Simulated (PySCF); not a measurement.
# CH4Si (SMILES C[SiH]) at 6 levels

We compute a comparison of 6 runs (B3LYP/STO-3G, PBE0/STO-3G, SVWN5/STO-3G, wB97X-V/STO-3G, CCSDT(Q)/STO-3G, FCI/STO-3G) of CH4Si. Input form: a Python script.

The calculation is run with PySCF 2.14.0.

2 further runs of the same task are left out: 2 set aside as unsound or not needed.

## Step 1: Starting point

CH4Si has 6 atoms, charge 0, and is taken as a singlet. As SMILES, `C[SiH]`. The Si2–H6 distance was set to 2.296 Å, away from the relaxed value. At this shape a bond of the SMILES string is far longer than usual.

Bond lengths: C1–Si2 1.892 Å, C1–H3 1.098 Å, C1–H4 1.091 Å, C1–H5 1.098 Å. Angles: Si2–C1–H3 109.7°, Si2–C1–H4 113.8°, Si2–C1–H5 109.5°, H3–C1–H4 109.0°, H3–C1–H5 105.5°, H4–C1–H5 109.0°. A long bond or contact: Si2–H6 2.296 Å.

## Step 2: The energy at B3LYP/STO-3G (run 1)

Contents of run.py:

```python
from pyscf import gto, dft

molecule = gto.M(
    atom='''
C        0.294050      -1.021101      -0.451150
Si       1.304850      -0.445301       1.041450
H       -0.769350      -1.065201      -0.183050
H        0.602550      -1.990701      -0.843850
H        0.363550      -0.273101      -1.251650
H        0.142200       1.520000       1.284000
''',
    charge=0,
    basis='sto-3g',
    verbose=3,
    max_memory=1860,
)

mf = dft.RKS(molecule, xc='b3lyp')
mf.conv_tol = 1e-10
mf.grids.level = 5
mf.kernel()
if not mf.converged:
    mf = mf.newton().run(mf.mo_coeff, mf.mo_occ)

e_final = mf.e_tot
print(f'total energy: {e_final:.8f} hartree')
```

On the command line:

```sh
$ OMP_NUM_THREADS=1 python run.py
```

What it wrote:

```text
converged SCF energy = -325.993716018672
total energy: -325.99371602 hartree
```

Wall time 3 s (1 thread of Arm Neoverse V1, shared host); peak memory 0.19 GiB.

## Step 3: A single-point energy at PBE0/STO-3G (run 2)

Contents of mol.xyz:

```xyz
6
CH4Si
C      0.294050    -1.021101    -0.451150
Si     1.304850    -0.445301     1.041450
H     -0.769350    -1.065201    -0.183050
H      0.602550    -1.990701    -0.843850
H      0.363550    -0.273101    -1.251650
H      0.142200     1.520000     1.284000
```

Contents of job.py:

```python
from pyscf import gto, dft

mol = gto.M(
    atom='mol.xyz',
    max_memory=1860,
    spin=0,
    charge=0,
    basis='sto-3g',
    verbose=4,
)

mf = dft.RKS(mol)
mf.xc = 'pbe0'
mf.conv_tol = 1e-10
mf.grids.level = 5
mf.kernel()
if not mf.converged:
    mf = mf.newton().run(mf.mo_coeff, mf.mo_occ)

e_final = mf.e_tot
print('Final energy', e_final)
```

On the command line:

```sh
$ OMP_NUM_THREADS=1 python job.py
```

What it wrote:

```text
PySCF version 2.14.0

[INPUT] num. atoms = 6
[INPUT] num. electrons = 24
[INPUT] charge = 0
[INPUT] spin (= nelec alpha-beta = 2S) = 0
[INPUT] symmetry False subgroup None
[INPUT] Mole.unit = angstrom
[INPUT] Symbol           X                Y                Z      unit          X                Y                Z       unit  Magmom
[INPUT]  1 C      0.294050000000  -1.021101000000  -0.451150000000 AA    0.555673966928  -1.929601235520  -0.852549941098 Bohr   0.0
[INPUT]  2 Si     1.304850000000  -0.445301000000   1.041450000000 AA    2.465809133639  -0.841496932995   1.968055272428 Bohr   0.0
[INPUT]  3 H     -0.769350000000  -1.065201000000  -0.183050000000 AA   -1.453860793934  -2.012938157613  -0.345914367102 Bohr   0.0
[INPUT]  4 H      0.602550000000  -1.990701000000  -0.843850000000 AA    1.138654476357  -3.761879685898  -1.594645390214 Bohr   0.0
[INPUT]  5 H      0.363550000000  -0.273101000000  -1.251650000000 AA    0.687009932586  -0.516086094345  -2.365275703812 Bohr   0.0
[INPUT]  6 H      0.142200000000   1.520000000000   1.284000000000 AA    0.268719054913   2.872383709339   2.426408343942 Bohr   0.0

nuclear repulsion = 46.6881976342111
number of shells = 12
number of NR pGTOs = 54
number of NR cGTOs = 18
basis = sto-3g
ecp = {}

******** <class 'pyscf.dft.rks.RKS'> ********
method = RKS
initial guess = minao
damping factor = 0
level_shift factor = 0
DIIS = <class 'pyscf.scf.diis.CDIIS'>
diis_start_cycle = 1
diis_space = 8
diis_damp = 0
SCF conv_tol = 1e-10
SCF conv_tol_grad = None
SCF max_cycles = 50
direct_scf = True
direct_scf_tol = 1e-13
XC library pyscf.dft.libxc version 7.0.0
    S. Lehtola, C. Steigemann, M. J.T. Oliveira, and M. A.L. Marques.,  SoftwareX 7, 1–5 (2018)
XC functionals = pbe0
radial grids:
    Treutler-Ahlrichs [JCP 102, 346 (1995); DOI:10.1063/1.469408] (M4) radial grids

becke partition: Becke, JCP 88, 2547 (1988); DOI:10.1063/1.454033
pruning grids: <function nwchem_prune>
grids dens level: 5
symmetrized grids: False
atomic radii adjust function: <function treutler_atomic_radii_adjust>
small_rho_cutoff = 0
Set gradient conv threshold to 1e-05
Initial guess from minao.
tot grids = 180696
init E= -325.44286767302
  HOMO = -0.177121018059349  LUMO = -0.0242998877434553  gap/eV = 4.15847
cycle= 1 E= -325.749347454384  delta_E= -0.306  |g|= 0.325  |ddm|= 2.73
  HOMO = -0.078746635546588  LUMO = -0.0237589612229073  gap/eV = 1.49629
cycle= 2 E= -325.616271775615  delta_E= 0.133  |g|= 0.528  |ddm|= 1.84
  HOMO = -0.0942095497327163  LUMO = 0.0547533797144802  gap/eV = 4.05349
cycle= 3 E= -325.810509355529  delta_E= -0.194  |g|= 0.0675  |ddm|=  1.3
  HOMO = -0.0961229868639529  LUMO = 0.0436034349860389  gap/eV = 3.80215
cycle= 4 E= -325.81269437634  delta_E= -0.00219  |g|= 0.0129  |ddm|= 0.153
  HOMO = -0.102021800596551  LUMO = 0.0421535678434822  gap/eV = 3.92321
cycle= 5 E= -325.812789604834  delta_E= -9.52e-05  |g|= 0.00169  |ddm|= 0.0333
  HOMO = -0.101685719151938  LUMO = 0.0423002302182457  gap/eV = 3.91806
cycle= 6 E= -325.812791658376  delta_E= -2.05e-06  |g|= 4.4e-05  |ddm|= 0.00441
  HOMO = -0.101653459808872  LUMO = 0.0423045626843506  gap/eV = 3.91730
cycle= 7 E= -325.812791660056  delta_E= -1.68e-09  |g|= 7.84e-06  |ddm|= 0.000155
  HOMO = -0.101655001507622  LUMO = 0.0423047370257121  gap/eV = 3.91734
cycle= 8 E= -325.812791660099  delta_E= -4.28e-11  |g|= 6.47e-07  |ddm|= 2.38e-05
  HOMO = -0.101655291891374  LUMO = 0.042304747667182  gap/eV = 3.91735
Extra cycle  E= -325.812791660098  delta_E= 5.12e-13  |g|= 8.68e-07  |ddm|= 3.26e-06
converged SCF energy = -325.812791660098
Final energy -325.81279166009824
```

Wall time 2.6 s (1 thread of Arm Neoverse V1, shared host); peak memory 0.19 GiB.

Runs 3 to 5 aren't shown in full; the table further down has their settings and results.

## Step 4: A single-point energy at FCI/STO-3G (run 6)

Contents of job.py:

```python
from pyscf import gto, mcscf
from pyscf import fci

system = gto.M(
    atom=[
    ('C', (0.294050, -1.021101, -0.451150)),
    ('Si', (1.304850, -0.445301, 1.041450)),
    ('H', (-0.769350, -1.065201, -0.183050)),
    ('H', (0.602550, -1.990701, -0.843850)),
    ('H', (0.363550, -0.273101, -1.251650)),
    ('H', (0.142200, 1.520000, 1.284000)),
],
    max_memory=1860,
    basis='sto-3g',
    charge=0,
    spin=0,
    verbose=4,
)

mf = system.RHF()
mf.conv_tol = 1e-10
mf.kernel()
if not mf.converged:
    mf = mf.newton().run(mf.mo_coeff, mf.mo_occ)

cas = mcscf.CASCI(mf, mf.mo_coeff.shape[-1] - 6, (system.nelec[0] - 6, system.nelec[1] - 6))  # full CI above the frozen core
cas.fcisolver = fci.direct_spin0.FCI(system)  # even spin states alone
cas.kernel()
print('<S^2> = %.4f' % cas.fcisolver.spin_square(cas.ci, cas.ncas, cas.nelecas)[0])
e_tot = cas.e_tot
print('E(%s) = %.9f' % ('FCI', e_tot))
```

On the command line:

```sh
$ OMP_NUM_THREADS=1 python job.py
```

What it wrote:

```text
PySCF version 2.14.0

[INPUT] num. atoms = 6
[INPUT] num. electrons = 24
[INPUT] charge = 0
[INPUT] spin (= nelec alpha-beta = 2S) = 0
[INPUT] symmetry False subgroup None
[INPUT] Mole.unit = angstrom
[INPUT] Symbol           X                Y                Z      unit          X                Y                Z       unit  Magmom
[INPUT]  1 C      0.294050000000  -1.021101000000  -0.451150000000 AA    0.555673966928  -1.929601235520  -0.852549941098 Bohr   0.0
[INPUT]  2 Si     1.304850000000  -0.445301000000   1.041450000000 AA    2.465809133639  -0.841496932995   1.968055272428 Bohr   0.0
[INPUT]  3 H     -0.769350000000  -1.065201000000  -0.183050000000 AA   -1.453860793934  -2.012938157613  -0.345914367102 Bohr   0.0
[INPUT]  4 H      0.602550000000  -1.990701000000  -0.843850000000 AA    1.138654476357  -3.761879685898  -1.594645390214 Bohr   0.0
[INPUT]  5 H      0.363550000000  -0.273101000000  -1.251650000000 AA    0.687009932586  -0.516086094345  -2.365275703812 Bohr   0.0
[INPUT]  6 H      0.142200000000   1.520000000000   1.284000000000 AA    0.268719054913   2.872383709339   2.426408343942 Bohr   0.0

nuclear repulsion = 46.6881976342111
number of shells = 12
number of NR pGTOs = 54
number of NR cGTOs = 18
basis = sto-3g
ecp = {}

******** <class 'pyscf.scf.hf.RHF'> ********
method = RHF
initial guess = minao
damping factor = 0
level_shift factor = 0
DIIS = <class 'pyscf.scf.diis.CDIIS'>
diis_start_cycle = 1
diis_space = 8
diis_damp = 0
SCF conv_tol = 1e-10
SCF conv_tol_grad = None
SCF max_cycles = 50
direct_scf = True
direct_scf_tol = 1e-13
Set gradient conv threshold to 1e-05
[... 1 set-up line as earlier in the session ...]
init E= -324.657875033307
  HOMO = -0.139302664193009  LUMO = 0.0760954847695856  gap/eV = 5.86128
cycle= 1 E= -325.080137361252  delta_E= -0.422  |g|= 0.219  |ddm|= 2.68
  HOMO = -0.13003743373344  LUMO = 0.146493438020284  gap/eV = 7.52479
cycle= 2 E= -325.119807782771  delta_E= -0.0397  |g|= 0.0747  |ddm|= 0.796
  HOMO = -0.171242537719233  LUMO = 0.206931168886269  gap/eV = 10.29063
cycle= 3 E= -325.123011637312  delta_E= -0.0032  |g|= 0.0154  |ddm|= 0.152
  HOMO = -0.180356966071613  LUMO = 0.203318286520561  gap/eV = 10.44034
cycle= 4 E= -325.123225102183  delta_E= -0.000213  |g|= 0.0027  |ddm|= 0.0532
  HOMO = -0.179217178405341  LUMO = 0.202402646361232  gap/eV = 10.38440
cycle= 5 E= -325.123233841854  delta_E= -8.74e-06  |g|= 0.000893  |ddm|= 0.00971
  HOMO = -0.179427705684664  LUMO = 0.202685105166843  gap/eV = 10.39782
cycle= 6 E= -325.123234878029  delta_E= -1.04e-06  |g|= 0.000205  |ddm|= 0.00374
  HOMO = -0.179485721495592  LUMO = 0.202693877374487  gap/eV = 10.39964
cycle= 7 E= -325.123234922444  delta_E= -4.44e-08  |g|= 2.4e-05  |ddm|= 0.000808
  HOMO = -0.179477556652288  LUMO = 0.20268724973164  gap/eV = 10.39923
cycle= 8 E= -325.123234923061  delta_E= -6.17e-10  |g|= 3.44e-06  |ddm|= 9.15e-05
  HOMO = -0.179482444126238  LUMO = 0.202688341757261  gap/eV = 10.39940
cycle= 9 E= -325.12323492307  delta_E= -9.27e-12  |g|= 3.88e-07  |ddm|= 1.17e-05
  HOMO = -0.179481634364547  LUMO = 0.202688117292542  gap/eV = 10.39937
Extra cycle  E= -325.123234923071  delta_E= -1.14e-13  |g|= 1.44e-07  |ddm|= 8.75e-07
converged SCF energy = -325.123234923071

******** <class 'pyscf.mcscf.casci.CASCI'> ********
CAS (6e+6e, 12o), ncore = 6, nvir = 0
natorb = False
canonicalization = True
sorting_mo_energy = False
******** <class 'pyscf.fci.direct_spin0.FCISolver'> ********
max. cycles = 100
conv_tol = 1e-10
davidson only = False
linear dependence = 1e-14
level shift = 0.001
max iter space = 12
nroots = 1
pspace_size = 400
spin = None
Density matrix diagonal elements [1.98442182 1.96802532 1.97440037 1.97331789 1.94627302 1.77998924
 0.04165888 0.23088397 0.03173336 0.02445007 0.02339358 0.02145247]
CASCI converged
CASCI E = -325.286204879442  E(CI) = -27.0915792390011  S^2 = 0.0000000
<S^2> = 0.0000
E(FCI) = -325.286204879
```

Run time: 12 s. Hardware: 1 thread of Arm Neoverse V1, shared host; peak memory 0.3 GiB.

## Step 5: All runs side by side

```tsv
run	level	nlc grid	integration grid	energy (Eh)	dipole moment (D) of the reference	HOMO energy (eV)	LUMO energy (eV)	wall time
1	B3LYP/STO-3G	–	5	-325.993716	1.88	-2.65	0.87	3 s
2	PBE0/STO-3G	–	5	-325.812792	1.80	-2.77	1.15	2.6 s
3	SVWN5/STO-3G	–	5	-324.393401	1.58	-1.63	0.04	2.2 s
4	wB97X-V/STO-3G	1	5	-325.919246	1.87	-4.94	3.61	20 s
5	CCSDT(Q)/STO-3G	–	–	-325.286170	2.26	-4.88	5.52	1.4 s
6	FCI/STO-3G	–	–	-325.286205	2.26	-4.88	5.52	12 s
```

## Step 6: Outcome

| quantity | value |
| --- | --- |
| run 6: total energy | -325.28620 Eh |
| run 6: dipole moment (Hartree–Fock density) | 2.26 D |
| run 6: HOMO energy (Hartree–Fock orbitals) | -4.88 eV |
| run 6: LUMO energy (Hartree–Fock orbitals) | 5.52 eV |
| run 6: HOMO–LUMO gap (Hartree–Fock orbitals) | 10.40 eV |
| run 6: correlation energy (6 core orbitals frozen) | -163.0 mEh |

In words: Against full CI in this basis: CCSDT(Q) +0.0 mEh. Over runs 1, 2, 3, 4 the dipole moment (its size) runs from 1.58 D (SVWN5/STO-3G) to 1.88 D (B3LYP/STO-3G). Over runs 1, 2, 3, 4 the HOMO–LUMO gap runs from 1.66 eV (SVWN5/STO-3G) to 8.54 eV (wB97X-V/STO-3G). Totals of different functionals can't be ranked against each other. In runs 1, 2, 3, 4, 5, 6 the basis is minimal, so the values are rough. All runs together took 41 s, the longest 20 s.
